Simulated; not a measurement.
# SiNH3 (triplet): one geometry, many settings at distance N1–H4 along a hydrogen transfer = 1.118 Å

Aim: run SiNH3 (triplet) at one geometry under a spread of methods and options, and see what each costs and gives.

Method: the settings change from run to run; program: unnamed code, Gaussian basis.

8 further runs of the same task are left out: 2 for a mislabelled method, 3 that didn't finish, 3 set aside as unsound or not needed.

### Step 1. What is computed

The geometry derives from fragments relaxed apart (PBE0/def2-TZVP) and kept rigid, so it is no stationary point. A hydrogen atom is moved between rigid fragments.

5 atoms, charge 0, spin multiplicity 3.

Atoms are counted from 1 here; the program's logs count them from 0.

Bond lengths: N1–H2 1.012 Å, N1–H3 1.012 Å, N1–H4 1.118 Å, H4–Si5 1.703 Å. Angles: H2–N1–H3 107.1°, H2–N1–H4 107.1°, H3–N1–H4 107.1°, N1–H4–Si5 180.0°.

As a file:

```
N    -1.76781   -0.01264   -0.01967
H    -2.06509    0.95520   -0.01966
H    -2.06509   -0.41493    0.86059
H    -0.64982   -0.01264   -0.01967
Si    1.05319   -0.01263   -0.01967
```

### Step 2. MRCISD+Q(8,5)/6-31G

The input, in.yaml:

```yaml
crystal:
  periodic: [false, false, false]
  atoms:
    - {symbol: N, position_ang: [-1.767815, -0.012635, -0.019666]}
    - {symbol: H, position_ang: [-2.065095, 0.955198, -0.019665]}
    - {symbol: H, position_ang: [-2.065094, -0.414934, 0.860594]}
    - {symbol: H, position_ang: [-0.649815, -0.012635, -0.019666]}
    - {symbol: Si, position_ang: [1.053185, -0.012634, -0.019666]}
basis:
  gaussian: {orbitals: 6-31G}
magnetization: {spin_polarized: false, initial_magnetization: 2}
correlation: {method: fic_mrcisd_q, electrons: valence, active_space: {window: {electrons: 8, orbitals: 5}, states: [{multiplicity: 3, weights: [1, 1]}]}}
```

Run with:

```
dft run in.yaml --threads 1 --pin off --events-out ev --progress --plain --max-ram 2393MiB
```

The log of the run (excerpt; [...] marks lines left out):

```text
Functional definition: HF
  name "HF"
  cite "Fock, Z. Phys. 61, 126 (1930) doi:10.1007/BF01340294"
  parent pbe
[...]
615 factors; integrals over basis functions are off by at most 6.1e-8 eV
[...]
mean field -9386.45633063 eV, -344.9459077820 hartree, gradient 4.7e-6 eV, S^2 2.000000; 11 other end points of the search recorded, 0 dependent functions left out
reference -9386.45633063 eV, -344.9459077820 hartree; 13, 11 occupied and 15, 17 virtual orbitals, 615 factors
state -9385.38377761 eV, -344.9064921856 hartree
state -9381.53893734 eV, -344.7651969117 hartree
contracted CI cycle   1: correlation 0.00000000 eV, 0.0000000000 hartree, residual 1.78e1 eV
contracted CI cycle   2: correlation -4.24723633 eV, -0.1560830561 hartree, residual 4.34e0 eV
contracted CI cycle   3: correlation -4.59199289 eV, -0.1687526262 hartree, residual 1.08e0 eV
contracted CI cycle   4: correlation -4.61611745 eV, -0.1696391873 hartree, residual 2.65e-1 eV
contracted CI cycle   5: correlation -4.61745625 eV, -0.1696883873 hartree, residual 6.77e-2 eV
contracted CI cycle   6: correlation -4.61755008 eV, -0.1696918356 hartree, residual 2.08e-2 eV
contracted CI cycle   7: correlation -4.61755951 eV, -0.1696921820 hartree, residual 6.99e-3 eV
contracted CI cycle   8: correlation -4.61756108 eV, -0.1696922397 hartree, residual 3.18e-3 eV
contracted CI cycle   9: correlation -4.61756148 eV, -0.1696922544 hartree, residual 1.80e-3 eV
[...]
contracted CI cycle   5: correlation -4.14561417 eV, -0.1523485106 hartree, residual 2.88e-1 eV
contracted CI cycle   6: correlation -4.14925033 eV, -0.1524821371 hartree, residual 1.98e-1 eV
contracted CI cycle   7: correlation -4.16762761 eV, -0.1531574896 hartree, residual 1.86e0 eV
contracted CI cycle   8: correlation -4.14745994 eV, -0.1524163414 hartree, residual 1.82e-1 eV
contracted CI cycle   9: correlation -4.14813575 eV, -0.1524411770 hartree, residual 7.41e-2 eV
contracted CI cycle  10: correlation -4.14824306 eV, -0.1524451208 hartree, residual 2.93e-2 eV
contracted CI cycle  11: correlation -4.14826399 eV, -0.1524458899 hartree, residual 1.37e-2 eV
contracted CI cycle  12: correlation -4.14826955 eV, -0.1524460941 hartree, residual 7.42e-3 eV
contracted CI cycle  13: correlation -4.14829259 eV, -0.1524469410 hartree, residual 6.46e-2 eV
contracted CI cycle  14: correlation -4.14826680 eV, -0.1524459931 hartree, residual 6.96e-3 eV
contracted CI cycle  15: correlation -4.14826770 eV, -0.1524460264 hartree, residual 2.51e-3 eV
contracted CI cycle  16: correlation -4.14826784 eV, -0.1524460312 hartree, residual 1.02e-3 eV
state -9380.18062119 eV, -344.7152797139 hartree; corrected -9384.72203512 eV, -344.8821735978 hartree
state -9385.38377761 eV, -344.9064921856 hartree; corrected -9390.44663618 eV, -345.0925488062 hartree
state -9381.53893734 eV, -344.7651969117 hartree; corrected -9386.12907017 eV, -344.9338811818 hartree
the orbitals are reached from a further start. From the first start the search ends at -9383.30628919 eV, -344.8301458942 hartree
WARN: 1 active orbitals are nearly empty or full. The corrections depend on them more than the energy does, and are more stable in an active space without them
Total energy: -9388.28785317 eV, -345.0132149940 hartree
```

Wall time 4.2 s (1 thread of Arm Neoverse V1, shared host).

From the report: 12 determinants; active occupations (of the averaged states) 2.00, 2.00, 1.50, 1.50, 1.00. The report marks this result as in doubt.

### Step 3. BCCD(T) on ROHF/cc-pVDZ

in.yaml, as its differences from that of step 2:

```diff
@@ -9,4 +9,5 @@
 basis:
-  gaussian: {orbitals: 6-31G}
+  gaussian: {orbitals: cc-pVDZ, point_charges: [{charge: -1.00, position_ang: [4.624, 0.438, 0.479]}]}
 magnetization: {spin_polarized: false, initial_magnetization: 2}
-correlation: {method: fic_mrcisd_q, electrons: valence, active_space: {window: {electrons: 8, orbitals: 5}, states: [{multiplicity: 3, weights: [1, 1]}]}}
+correlation: {method: bccd_t, electrons: outside_noble_gas}
+scf: {lower_state_search: off}
```

Launched as before.

The log of the run (excerpt; [...] marks lines left out):

```text
Functional definition: HF
  name "HF"
  cite "Fock, Z. Phys. 61, 126 (1930) doi:10.1007/BF01340294"
  parent pbe
[...]
450 factors; integrals over basis functions are off by at most 1.3e-3 eV
[...]
mean field -9388.30368542 eV, -345.0137968185 hartree, gradient 5.8e-6 eV, S^2 2.000000; 0 other end points of the search recorded, 0 dependent functions left out
6 core orbitals not correlated: weight in the atoms' cores, before any rotation towards them, 1.000 or more for the frozen orbitals, at most 0.000 for the correlated occupied ones
reference -9388.30368542 eV, -345.0137968185 hartree; 7, 5 occupied and 34, 36 virtual orbitals, 450 factors
second order -6.68765981 eV of doubles, -0.06684011 eV of singles
cycle   1  -7.36678368 eV  change   -6.1e-1 eV  update   6.9e-2
[...]
cycle  15  -7.64146173 eV  change    4.0e-6 eV  update   1.2e-5
perturbative correction -0.19618164 eV, -0.0072095424 hartree
Total energy: -9396.14132879 eV, -345.3018248997 hartree
Checks for a lower state left out: stability, starts, cluster_reference, orbital_swaps, neighbouring_geometries, increment
```

It took 1.9 s on 1 thread of Arm Neoverse V1, shared host.

From the report: correlation -7.8376 eV; largest double amplitude 0.08.

### Step 4. BCCD(T) on ROHF/cc-pVDZ

in.yaml, as its differences from that of step 3:

```diff
@@ -9,5 +9,5 @@
 basis:
-  gaussian: {orbitals: cc-pVDZ, point_charges: [{charge: -1.00, position_ang: [4.624, 0.438, 0.479]}]}
+  gaussian: {orbitals: cc-pVDZ}
 magnetization: {spin_polarized: false, initial_magnetization: 2}
-correlation: {method: bccd_t, electrons: outside_noble_gas}
-scf: {lower_state_search: off}
+correlation: {method: bccd_t, electrons: valence}
+scf: {lower_state_search: light}
```

The command is unchanged.

The log of the run (excerpt; [...] marks lines left out):

```text
Functional definition: HF
  name "HF"
  cite "Fock, Z. Phys. 61, 126 (1930) doi:10.1007/BF01340294"
  parent pbe
[...]
450 factors; integrals over basis functions are off by at most 1.2e-3 eV
[...]
mean field -9387.97095542 eV, -345.0015692163 hartree, gradient 8.8e-6 eV, S^2 2.000000; 13 other end points of the search recorded, 0 dependent functions left out
[...]
determinant -9387.97095542 eV, -345.0015692163 hartree, with singles and doubles -9395.65303979 eV, -345.2838806100 hartree
determinant -9387.47359805 eV, -344.9832916704 hartree, with singles and doubles -9395.23671008 eV, -345.2685807753 hartree
determinant -9387.40327984 eV, -344.9807075238 hartree, with singles and doubles -9395.15500933 eV, -345.2655783281 hartree
determinant -9387.97095542 eV, -345.0015692163 hartree, with singles and doubles -9395.65343529 eV, -345.2838951444 hartree
determinant -9387.47359805 eV, -344.9832916704 hartree, with singles and doubles -9395.23561826 eV, -345.2685406516 hartree
determinant -9387.40327984 eV, -344.9807075238 hartree, with singles and doubles -9395.15454454 eV, -345.2655612475 hartree
[...]
6 core orbitals not correlated: weight in the atoms' cores, before any rotation towards them, 1.000 or more for the frozen orbitals, at most 0.000 for the correlated occupied ones
reference -9387.97095542 eV, -345.0015692163 hartree; 7, 5 occupied and 34, 36 virtual orbitals, 450 factors
second order -6.70491425 eV of doubles, -0.06990681 eV of singles
cycle   1  -7.67690256 eV  change    5.6e-3 eV  update   3.9e-3
[...]
cycle  13  -7.67517153 eV  change   -3.7e-7 eV  update   8.2e-6
perturbative correction -0.20430882 eV, -0.0075082105 hartree
Total energy: -9395.85043576 eV, -345.2911347780 hartree
```

It took 9 s on 1 thread of Arm Neoverse V1, shared host.

From the report: correlation -7.8795 eV; largest double amplitude 0.08.

### Step 5. BCCD on ROHF/cc-pVDZ

in.yaml, as its differences from that of step 4:

```diff
@@ -11,3 +11,3 @@
 magnetization: {spin_polarized: false, initial_magnetization: 2}
-correlation: {method: bccd_t, electrons: valence}
+correlation: {method: bccd, electrons: valence}
 scf: {lower_state_search: light}
```

Launched as before.

The log of the run (excerpt; [...] marks lines left out):

```text
Functional definition: HF
  name "HF"
  cite "Fock, Z. Phys. 61, 126 (1930) doi:10.1007/BF01340294"
  parent pbe
[...]
450 factors; integrals over basis functions are off by at most 1.2e-3 eV
[...]
mean field -9387.97095542 eV, -345.0015692163 hartree, gradient 8.8e-6 eV, S^2 2.000000; 13 other end points of the search recorded, 0 dependent functions left out
[...]
determinant -9387.97095542 eV, -345.0015692163 hartree, with singles and doubles -9395.65303979 eV, -345.2838806100 hartree
determinant -9387.47359805 eV, -344.9832916704 hartree, with singles and doubles -9395.23671008 eV, -345.2685807753 hartree
determinant -9387.40327984 eV, -344.9807075238 hartree, with singles and doubles -9395.15500933 eV, -345.2655783281 hartree
determinant -9387.97095542 eV, -345.0015692163 hartree, with singles and doubles -9395.65343529 eV, -345.2838951444 hartree
determinant -9387.47359805 eV, -344.9832916704 hartree, with singles and doubles -9395.23561826 eV, -345.2685406516 hartree
determinant -9387.40327984 eV, -344.9807075238 hartree, with singles and doubles -9395.15454454 eV, -345.2655612475 hartree
6 core orbitals not correlated: weight in the atoms' cores, before any rotation towards them, 1.000 or more for the frozen orbitals, at most 0.000 for the correlated occupied ones
reference -9387.97095542 eV, -345.0015692163 hartree; 7, 5 occupied and 34, 36 virtual orbitals, 450 factors
second order -6.70491425 eV of doubles, -0.06990681 eV of singles
cycle   1  -7.67690256 eV  change    5.6e-3 eV  update   3.9e-3
[...]
cycle  13  -7.67517153 eV  change   -3.7e-7 eV  update   8.2e-6
Total energy: -9395.64612694 eV, -345.2836265674 hartree
```

Run time: 7.5 s. Hardware: 1 thread of Arm Neoverse V1, shared host.

From the report: correlation -7.6752 eV; largest double amplitude 0.08.

### Step 6. The runs in one table

Where basis and cores are those of an earlier UCCSDT(Q)/cc-pVDZ run (-9395.8890 eV), and the state is the same kind, the miss against it is given. † marks a result that the program doubts.

```csv
level,correlated,functions,energy (eV),from UCCSDT(Q) (meV),time
"MRCISD+Q(8,5)/6-31G (mean of several states) †",valence,28,-9388.2879,,4.2 s
BCCD(T) on ROHF/cc-pVDZ (beside a point charge),outside noble gas,47,-9396.1413,,1.9 s
BCCD(T) on ROHF/cc-pVDZ,valence,47,-9395.8504,38.6,9 s
BCCD on ROHF/cc-pVDZ,valence,47,-9395.6461,242.9,7.5 s
```

### Step 7. Outcome

```
quantity                                                   value
    runs                                                       4
quickest  BCCD(T) on ROHF/cc-pVDZ (beside a point charge), 1.9 s
 slowest                            BCCD(T) on ROHF/cc-pVDZ, 9 s
```

In words: Total energies in different bases, with other cores or another treatment of relativity can't be set against each other. Among the correlated runs with a miss given, it spans +39 to +243 meV.
